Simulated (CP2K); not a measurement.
# C5H6S (3-methylthiophene): a chain of runs

We compute a structure relaxation (PM6), then vibrational wavenumbers of C5H6S (3-methylthiophene). 

Program for the calculation: CP2K 2026.2.

3 further runs of the same task are left out: 2 that didn't finish, 1 set aside as unsound or not needed.

**The experiment to reproduce.**

From CRC Handbook of Chemistry and Physics, for the gas at 298.15 K: heat of formation 19.7 kcal/mol.

The results are compared with them further down.

### 1 The structure to begin with

C5H6S has 12 atoms, charge 0, and is taken as a singlet. SMILES: `Cc1ccsc1`. All atoms were displaced at random from a relaxed shape. The run starts from this shape.

Bond lengths: C1–C2 1.516 Å, C2–C3 1.439 Å, C3–C4 1.309 Å, C4–S5 1.700 Å, C2–C6 1.367 Å, S5–C6 1.722 Å, C1–H7 1.028 Å, C1–H8 1.073 Å, C1–H9 1.093 Å, C3–H10 1.040 Å, C4–H11 1.106 Å, C6–H12 1.097 Å. Some angles: C1–C2–C3 124.2°, C1–C2–C6 124.0°, C3–C2–C6 111.6°, C2–C3–C4 110.9°, C3–C4–S5 115.8°, C4–S5–C6 89.5°, C2–C6–S5 112.1°, C2–C1–H7 114.4°, C2–C1–H8 107.0°, C2–C1–H9 111.2°.

### 2 A structure relaxation at PM6 (run 1)

The input, molecule.xyz:

```xyz
12

C     -0.567175    -0.590415     1.532538
C     -0.186933     0.014211     0.194773
C      0.761812    -0.568110    -0.716556
C      0.958223     0.213257    -1.748199
S      0.021420     1.631373    -1.790409
C     -0.628478     1.229599    -0.247437
H     -1.298162    -0.074098     2.038752
H     -0.987949    -1.556357     1.331781
H      0.306638    -0.696311     2.181242
H      1.229856    -1.475131    -0.515525
H      1.603636    -0.043497    -2.608627
H     -1.359986     1.886684     0.239991
```

The input, run.inp:

```
&GLOBAL
  PROJECT_NAME run
  RUN_TYPE GEO_OPT
  PRINT_LEVEL LOW
&END GLOBAL
&MOTION
  &GEO_OPT
    OPTIMIZER BFGS
    MAX_ITER 100
    MAX_FORCE 1.0E-04
    RMS_FORCE 6.7E-05
  &END GEO_OPT
  &PRINT
    &TRAJECTORY
      &EACH
        GEO_OPT 1
      &END EACH
    &END TRAJECTORY
    &FORCES ON
      &EACH
        GEO_OPT 1
      &END EACH
    &END FORCES
    &RESTART OFF
    &END RESTART
    &RESTART_HISTORY OFF
    &END RESTART_HISTORY
  &END PRINT
&END MOTION
&FORCE_EVAL
  METHOD Quickstep
  &DFT
    &QS
      METHOD PM6
      EPS_DEFAULT 1.0E-10
      &SE
        &COULOMB
          CUTOFF [angstrom] 50
          RC_RANGE [angstrom] 0
        &END COULOMB
        &EXCHANGE
          CUTOFF [angstrom] 50
          RC_RANGE [angstrom] 0
        &END EXCHANGE
      &END SE
    &END QS
    &POISSON
      PERIODIC NONE
      POISSON_SOLVER ANALYTIC
    &END POISSON
    &SCF
      SCF_GUESS ATOMIC
      EPS_SCF 1.0E-07
      MAX_SCF 100
      &DIAGONALIZATION
        ALGORITHM STANDARD
      &END DIAGONALIZATION
      &MIXING
        METHOD DIRECT_P_MIXING
        ALPHA 0.4
      &END MIXING
    &END SCF
    &PRINT
      &MOMENTS
        PERIODIC F
        REFERENCE COM
        MAX_MOMENT 1
      &END MOMENTS
      &MULLIKEN OFF
      &END MULLIKEN
      &HIRSHFELD OFF
      &END HIRSHFELD
    &END PRINT
  &END DFT
  &SUBSYS
    &CELL
      ABC 19 19.4 20.8
      PERIODIC NONE
    &END CELL
    &TOPOLOGY
      COORD_FILE_NAME molecule.xyz
      COORD_FILE_FORMAT XYZ
      &CENTER_COORDINATES
      &END CENTER_COORDINATES
    &END TOPOLOGY
  &END SUBSYS
&END FORCE_EVAL
```

Command:

```bash
$ OMP_NUM_THREADS=1 cp2k.psmp -i run.inp -o run.out
```

Log:

```text
CP2K| version string:                                       CP2K version 2026.2
[...]
 GLOBAL| Method name                                                        CP2K
[...]
 GLOBAL| Run type                                                        GEO_OPT
[...]
                             - Atoms:                                         12
[...]
                             - Spherical basis functions:                     35
[...]
 Number of electrons:                                                         32
[...]
     1 P_Mix/Diag. 0.40E+00    0.0     0.76016433       -23.0713050377 -2.31E+01
[...]
  *** SCF run converged in    25 steps ***
[...]
 ENERGY| Total FORCE_EVAL ( QS ) energy [hartree]            -31.878626492810099
[...]
 OPT| Step number                                                              0
[...]
 OPT| Total energy [hartree]                                      -31.8786264928
[...]
 OPT| Step number                                                             11
[...]
 OPT| Total energy [hartree]                                      -31.8920080856
[...]
 OPT| Step number                                                             12
[...]
 OPT| Total energy [hartree]                                      -31.8920081886
[...]
 ***                    GEOMETRY OPTIMIZATION COMPLETED                      ***
[...]
    13 DIIS/Diag.  0.70E-07    0.0     0.00000006       -31.8920081886 -2.34E-13
  *** SCF run converged in    13 steps ***
  Core-core repulsion energy [eV]:                           2591.58594284650235
  Core Hamiltonian energy [eV]:                             -1363.77527712287497
  Two-electron integral energy [eV]:                        -4191.27268500016180
  Electronic energy [eV]:                                   -3459.41161962295564
  Total energy [eV]:                                         -867.82567677645352
  Atomic reference energy [eV]:                               868.72063800548915
  Heat of formation [kcal/mol]:                                20.63829786503856
[...]
 SE_DIPOLE| Moment [Debye]         -0.01604824       0.87827182      -0.89310855
 SE_DIPOLE| Derivative [a.u.]       0.00000000       0.00000000       0.00000000
 ENERGY| Total FORCE_EVAL ( QS ) energy [hartree]            -31.892008188600819
[...]
```

It took 0.74 s on 1 thread of Arm Neoverse V1, shared host.

Steps, from the record of the run:

| step | energy from the first frame kept (eV) | largest force (eV/Å) |
| --- | --- | --- |
| 1 | 0.0000 | 1.2778 |
| 2 | -0.0465 | 0.6584 |
| 3 | -0.0607 | 0.4686 |
| 4 | -0.0674 | 0.2102 |
| 5 | -0.0683 | 0.1146 |
| 6 | -0.0686 | 0.0565 |
| 7 | -0.0688 | 0.0261 |
| 8 | -0.0688 | 0.0148 |
| 9 | -0.0688 | 0.0168 |
| 10 | -0.0688 | 0.0119 |
| 11 | -0.0689 | 0.0088 |
| 12 | -0.0689 | 0.0039 |
| 13 | -0.0689 | 0.0039 |

After the run. Bond lengths: C1–C2 1.485 Å, C2–C3 1.456 Å, C3–C4 1.358 Å, C4–S5 1.742 Å, C2–C6 1.364 Å, S5–C6 1.738 Å, C1–H7 1.098 Å, C1–H8 1.100 Å, C1–H9 1.100 Å, C3–H10 1.081 Å, C4–H11 1.076 Å, C6–H12 1.074 Å. Some angles: C1–C2–C3 121.4°, C1–C2–C6 125.7°, C3–C2–C6 113.0°, C2–C3–C4 113.4°, C3–C4–S5 110.1°, C4–S5–C6 93.2°, C2–C6–S5 110.3°, C2–C1–H7 112.5°, C2–C1–H8 111.3°, C2–C1–H9 111.1°.

### 3 The harmonic vibrations at PM6 (run 2)

The input, molecule.xyz:

```xyz
12

C      8.817987     8.933672    12.115281
C      9.187193     9.588886    10.835304
C     10.137480     8.977224     9.917461
C     10.358802     9.714591     8.798537
S      9.408322    11.173660     8.844314
C      8.707112    10.784393    10.386549
H      8.063201     9.501881    12.675347
H      8.407533     7.927346    11.944865
H      9.694277     8.822066    12.771375
H     10.601209     8.026843    10.140075
H     11.006607     9.497382     7.967740
H      8.001278    11.441297    10.859819
```

The input, qs.inp:

```
&global
  project qs
  run_type VIBRATIONAL_ANALYSIS
  print_level LOW
&end global

&vibrational_analysis
  dx 0.005
  intensities T
  nproc_rep 1
  &print
    &program_run_info ON
    &end program_run_info
  &end print
&end vibrational_analysis

&force_eval
  method QUICKSTEP
  &dft
    &qs
      method PM6
      eps_default 1.0E-10
      &se
        &coulomb
          cutoff [angstrom] 50
          rc_range [angstrom] 0
        &end coulomb
        &exchange
          cutoff [angstrom] 50
          rc_range [angstrom] 0
        &end exchange
      &end se
    &end qs
    &poisson
      periodic NONE
      poisson_solver ANALYTIC
    &end poisson
    &scf
      scf_guess ATOMIC
      eps_scf 1.0E-08
      max_scf 100
      &diagonalization
        algorithm STANDARD
      &end diagonalization
      &mixing
        method DIRECT_P_MIXING
        alpha 0.4
      &end mixing
    &end scf
    &print
      &moments
        periodic F
        reference COM
        max_moment 1
      &end moments
      &mulliken OFF
      &end mulliken
      &hirshfeld OFF
      &end hirshfeld
    &end print
  &end dft
  &subsys
    &cell
      abc 19 19.5 20.8
      periodic NONE
    &end cell
    &topology
      coord_file_name molecule.xyz
      coord_file_format XYZ
      &center_coordinates
      &end center_coordinates
    &end topology
  &end subsys
&end force_eval
```

Command:

```bash
$ OMP_NUM_THREADS=1 cp2k.psmp qs.inp > qs.out
```

Log:

```text
CP2K| version string:                                       CP2K version 2026.2
[...]
 GLOBAL| Method name                                                        CP2K
[...]
 GLOBAL| Run type                                           VIBRATIONAL_ANALYSIS
[...]
                             - Atoms:                                         12
[...]
                             - Spherical basis functions:                     35
[...]
  Dipole moment [Debye]
    X=    0.00232772 Y=   -0.00597402 Z=   -0.00946473     Total=     0.01143190
 VIB|
[...]
 VIB|Frequency (cm^-1)  6.0089550721E+01    2.0469551466E+02    3.2790466264E+02
 VIB|IR int (KM/Mole)   2.8318261399E-01    2.3684637634E+00    3.0567879095E+00
[...]
 VIB|Frequency (cm^-1)  2.6883329300E+03    2.6940612942E+03    2.7661462218E+03
 VIB|IR int (KM/Mole)   7.7637147650E+01    5.7485637222E+01    1.1941389848E+02
[...]
 VIB|Frequency (cm^-1)  2.7741294583E+03    2.7791759897E+03    2.7879587411E+03
 VIB|IR int (KM/Mole)   3.1044849206E+02    7.1873017365E+00    5.8975433360E+01
[...]
```

Run time: 4.8 s. Hardware: 1 thread of Arm Neoverse V1, shared host.

### 4 Outcome

| quantity | value |
| --- | --- |
| run 1, PM6: total energy at the end | -31.89201 Eh |
| run 1, PM6: dipole moment | 1.25 D |
| run 1, PM6: heat of formation | 20.6 kcal/mol |
| run 2, PM6: lowest harmonic wavenumber | 60 cm⁻¹ |
| run 2, PM6: highest harmonic wavenumber | 2788 cm⁻¹ |
| run 2, PM6: zero-point energy | 229.0 kJ/mol |

**Reading.** The optimisation (run 1, PM6) took 12 steps. The measured heat of formation at 298 K is 19.7 kcal/mol (CRC Handbook of Chemistry and Physics); the method is off by +0.9 kcal/mol. All 30 modes (run 2, PM6) are real, so the shape is a minimum at this level.
